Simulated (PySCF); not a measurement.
# UM06-2X/STO-3G run of CH3O (hydroxymethyl radical)

What is the energy change on altering one bond length of CH3O (hydroxymethyl radical) at UM06-2X/STO-3G? Input form: a Python script.

Program for the calculation: PySCF 2.14.0.

8 further runs of the same task are left out: 8 set aside as unsound or not needed.

## (1) The molecule

CH3O: 5 atoms, total charge 0, spin state doublet. SMILES: `[CH2]O`. The shape is that of a PBE0-D4/def2-TZVP optimisation. This is one conformer, not always the lowest.

Bond lengths: C1–O2 1.357 Å, C1–H3 1.080 Å, C1–H4 1.084 Å, O2–H5 0.960 Å. Angles: C1–O2–H5 109.6°, O2–C1–H3 113.9°, O2–C1–H4 119.2°, H3–C1–H4 121.2°.

## (2) The energy at UM06-2X/STO-3G

Input file start.xyz:

```xyz
5

C     -0.327200    -0.313600     0.020200
O      0.269400     0.900700     0.120200
H     -1.375200    -0.266500    -0.236200
H      0.274300    -1.179600    -0.230000
H      1.208500     0.785300     0.284400
```

Input file run.py:

```python
from pyscf import gto, dft

mol = gto.M(
    atom='start.xyz',
    verbose=4,
    spin=1,
    basis='sto-3g',
    max_memory=1860,
)

calc0 = dft.UKS(mol, xc='m06-2x')
calc0.grids.level = 5
calc0.conv_tol = 1e-10
calc0.kernel()
if not calc0.converged:
    calc0 = calc0.newton().run(calc0.mo_coeff, calc0.mo_occ)

e_final = calc0.e_tot
print('E = %.10f Eh' % e_final)
```

Command:

```sh
$ OMP_NUM_THREADS=1 python run.py
```

The log of the run:

```text
PySCF version 2.14.0

[INPUT] num. atoms = 5
[INPUT] num. electrons = 17
[INPUT] charge = 0
[INPUT] spin (= nelec alpha-beta = 2S) = 1
[INPUT] symmetry False subgroup None
[INPUT] Mole.unit = angstrom
[INPUT] Symbol           X                Y                Z      unit          X                Y                Z       unit  Magmom
[INPUT]  1 C     -0.327200000000  -0.313600000000   0.020200000000 AA   -0.618318387958  -0.592618112664   0.038172467716 Bohr   0.0
[INPUT]  2 O      0.269400000000   0.900700000000   0.120200000000 AA    0.509092217958   1.702076320396   0.227145080173 Bohr   0.0
[INPUT]  3 H     -1.375200000000  -0.266500000000  -0.236200000000 AA   -2.598751366502  -0.503612012197  -0.446353310622 Bohr   0.0
[INPUT]  4 H      0.274300000000  -1.179600000000  -0.230000000000 AA    0.518351875968  -2.229120936537  -0.434637008650 Bohr   0.0
[INPUT]  5 H      1.208500000000   0.785300000000   0.284400000000 AA    2.283734021537   1.484001925621   0.537438109826 Bohr   0.0

nuclear repulsion = 35.4444485426865
number of shells = 9
number of NR pGTOs = 39
number of NR cGTOs = 13
basis = sto-3g
ecp = {}

******** <class 'pyscf.dft.uks.UKS'> ********
method = UKS
initial guess = minao
damping factor = 0
level_shift factor = 0
DIIS = <class 'pyscf.scf.diis.CDIIS'>
diis_start_cycle = 1
diis_space = 8
diis_damp = 0
SCF conv_tol = 1e-10
SCF conv_tol_grad = None
SCF max_cycles = 50
direct_scf = True
direct_scf_tol = 1e-13
number electrons alpha = 9  beta = 8
XC library pyscf.dft.libxc version 7.0.0
    S. Lehtola, C. Steigemann, M. J.T. Oliveira, and M. A.L. Marques.,  SoftwareX 7, 1–5 (2018)
XC functionals = m06-2x
    Y. Zhao and D. G. Truhlar.,  Theor. Chem. Acc. 120, 215 (2008)
    Y. Zhao and D. G. Truhlar.,  Theor. Chem. Acc. 120, 215 (2008)
radial grids:
    Treutler-Ahlrichs [JCP 102, 346 (1995); DOI:10.1063/1.469408] (M4) radial grids

becke partition: Becke, JCP 88, 2547 (1988); DOI:10.1063/1.454033
pruning grids: <function nwchem_prune>
grids dens level: 5
symmetrized grids: False
atomic radii adjust function: <function treutler_atomic_radii_adjust>
small_rho_cutoff = 0
Set gradient conv threshold to 1e-05
tot grids = 156576
init E= -113.665988643162
[... the frontier-level lines of each cycle are left out ...]


cycle= 1 E= -113.456624862799  delta_E= 0.209  |g|= 0.244  |ddm|= 1.91
cycle= 2 E= -113.479914167802  delta_E= -0.0233  |g|= 0.183  |ddm|= 0.532
cycle= 3 E= -113.499215877077  delta_E= -0.0193  |g|= 0.0172  |ddm|= 0.223
cycle= 4 E= -113.499447017627  delta_E= -0.000231  |g|= 0.00433  |ddm|= 0.028
cycle= 5 E= -113.499469097321  delta_E= -2.21e-05  |g|= 0.00118  |ddm|= 0.00916
cycle= 6 E= -113.499471433026  delta_E= -2.34e-06  |g|= 0.000226  |ddm|= 0.00366
cycle= 7 E= -113.499471509699  delta_E= -7.67e-08  |g|= 4.98e-05  |ddm|= 0.000643
cycle= 8 E= -113.499471514791  delta_E= -5.09e-09  |g|= 1.02e-05  |ddm|= 0.000173
cycle= 9 E= -113.499471515018  delta_E= -2.27e-10  |g|= 9.89e-07  |ddm|= 4.3e-05
cycle= 10 E= -113.49947151502  delta_E= -1.93e-12  |g|= 2.45e-07  |ddm|= 3.63e-06
Extra cycle  E= -113.49947151502  delta_E= -2.27e-13  |g|= 1.09e-07  |ddm|= 7.16e-07
converged SCF energy = -113.49947151502  <S^2> = 0.75291466  2S+1 = 2.0029125
E = -113.4994715150 Eh
```

Wall time 4.8 s (1 thread of Arm Neoverse V1, shared host); peak memory 0.19 GiB.

## (3) The distorted shape, same level

Input file job.py:

```python
from pyscf import gto, dft

mol = gto.M(
    atom='''
C       -0.625521      -0.920794      -0.029804
O        0.269400       0.900700       0.120200
H       -1.673521      -0.873694      -0.286204
H       -0.024021      -1.786794      -0.280004
H        1.208500       0.785300       0.284400
''',
    spin=1,
    max_memory=1860,
    charge=0,
    verbose=3,
    basis='sto-3g',
)

ks = dft.UKS(mol)
ks.xc = 'm06-2x'
ks.conv_tol = 1e-10
ks.grids.level = 5
ks.kernel()
if not ks.converged:
    ks = ks.newton().run(ks.mo_coeff, ks.mo_occ)

energy = ks.e_tot
print(f'total energy: {energy:.8f} hartree')
```

Command:

```sh
$ OMP_NUM_THREADS=1 python job.py
```

The log of the run:

```text
WARN: HOMO -0.102394975738489 >= LUMO -0.10239497573849

converged SCF energy = -113.351655009029  <S^2> = 1.0476278  2S+1 = 2.2782694
total energy: -113.35165501 hartree
```

It took 7.5 s on 1 thread of Arm Neoverse V1, shared host; peak memory 0.19 GiB.

## (4) What came out

At UM06-2X/STO-3G:

```
                                                         quantity          value
                                        first shape: total energy  -113.49947 Eh
                                       first shape: dipole moment         1.43 D
                  first shape: HOMO energy (highest over α and β)       -3.65 eV
                   first shape: LUMO energy (lowest over α and β)        4.36 eV
                                                first shape: ⟨S²⟩          0.753
                                    distorted shape: total energy  -113.35166 Eh
                                   distorted shape: dipole moment         1.30 D
              distorted shape: HOMO energy (highest over α and β)       -5.55 eV
               distorted shape: LUMO energy (lowest over α and β)        3.18 eV
                                            distorted shape: ⟨S²⟩          1.048
energy change with the C1–O2 bond stretched from 1.357 to 2.035 Å       4.022 eV
```

With the C1–O2 bond stretched from 1.357 to 2.035 Å the energy rises by 4.02 eV (388 kJ/mol). The first shape isn't relaxed at this level, so the change isn't measured from a minimum. The minimal basis adds a large error of its own. Mulliken charges (first shape) run from -0.25 on O2 to +0.23 on H5; they depend strongly on the basis. ⟨S²⟩ (distorted shape) is 1.05 where a pure doublet has 0.75: the reference is spin-contaminated.
